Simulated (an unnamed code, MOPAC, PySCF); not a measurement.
Molecule: C4H10O (charge 0, singlet). SMILES: COC(C)C
Geometry: optimised at B3LYP-D3(BJ)/def2-TZVP (unnamed code).

PM7 beside other levels, property by property. Set-up: six Cartesian d functions in 6-31G* and its kin unless marked 5d; open shells spin-unrestricted; PM7 with its own dispersion and hydrogen-bond terms; no dispersion term unless named; no spin-orbit coupling; non-relativistic; frozen cores in correlated levels; each state is the SCF solution reached for its charge and spin. Basis-set limits of correlation are two-point, X^-3; Hartree-Fock from the larger set. The bracket is a focal-point correction in the basis named. Ab initio and DFT rows: single points at B3LYP-D3(BJ) geometries (unnamed code), with unscaled harmonic terms from B3LYP/6-31G* at its own minima, enthalpies of formation by atomisation with measured atoms. Semi-empirical rows: MOPAC heats of formation at their own minima for 298 K; differences of heats of formation at the shared geometry for vertical values.

Measured values: CRC Handbook, as tabulated in the package chemicals; CRC Handbook, as tabulated in the package chemicals; G2/97 table in ASE (Curtiss et al.); they hold spin-orbit and core effects, anharmonicity and other conformers. For COC(C)C (enthalpy of formation at 298 K) the tabulated value and CCSD(T)/CBS(cc-pVTZ,cc-pVQZ) (unnamed code) part by 3.2 kcal/mol: another conformer or state, missing terms or a fault of the table's entry are possible. Coupled cluster (unnamed code) is a level with limits of its own, used here on species with T1 under 0.025 (0.045 for open shells) and stable references: (a) RI-MP2/CBS(cc-pVTZ,cc-pVQZ)+[CCSD(T)-MP2]/cc-pVDZ; (b) RI-MP2/CBS(aug-cc-pVTZ,aug-cc-pVQZ)+[CCSD(T)-MP2]/aug-cc-pVTZ.

```
property                                                                       PM7 (MOPAC)  AM1 (MOPAC)  M06-2X/6-31G* (5d) (PySCF)  MP2/6-31G* (unnamed code)           to compare with
-----------------------------------------------------------------------------  -----------  -----------  --------------------------  -------------------  ------------------------
enthalpy of formation at 298 K (kcal/mol)                                            -60.2        -62.9                       -63.4                 47.2            -60.2 measured
C-O bond dissociation enthalpy at 298 K, to CC(C)[O] + [CH3] (CH3) (kcal/mol)         70.1         73.3                        87.1                 87.1  86.2 coupled cluster (a)
vertical ionisation energy to the doublet (eV)                                        9.26         9.79                        9.60                 9.67  9.88 coupled cluster (b)
C-O bond dissociation enthalpy at 298 K, to C[CH]C + C[O] (CH3O) (kcal/mol)           62.1         56.9                        88.4                 90.8             85.8 measured
C-C bond dissociation enthalpy at 298 K, to [CH3] (CH3) + C[CH]OC (kcal/mol)          59.3         60.4                        90.1                 89.1  86.9 coupled cluster (a)
```

As the rows show:
- enthalpy of formation at 298 K: PM7 equals the measured value.
- C-O bond dissociation enthalpy at 298 K, to CC(C)[O] + [CH3] (CH3): PM7 lies 16.1 kcal/mol below coupled cluster.
- vertical ionisation energy to the doublet: PM7 lies 0.62 eV below coupled cluster.
- C-O bond dissociation enthalpy at 298 K, to C[CH]C + C[O] (CH3O): PM7 lies 23.7 kcal/mol below the measured value.
- C-C bond dissociation enthalpy at 298 K, to [CH3] (CH3) + C[CH]OC: PM7 lies 27.6 kcal/mol below coupled cluster.

The properties are those with a value to compare with, at most eight drawn at random. No case is left out for the size of its miss. Left out are saddle points of the reference geometry, anions that the best level run finds unbound, excited spin states, species near biochemistry, cases with under five habitual levels, runs that failed or whose electronic state is in doubt, and table entries that another table contradicts.
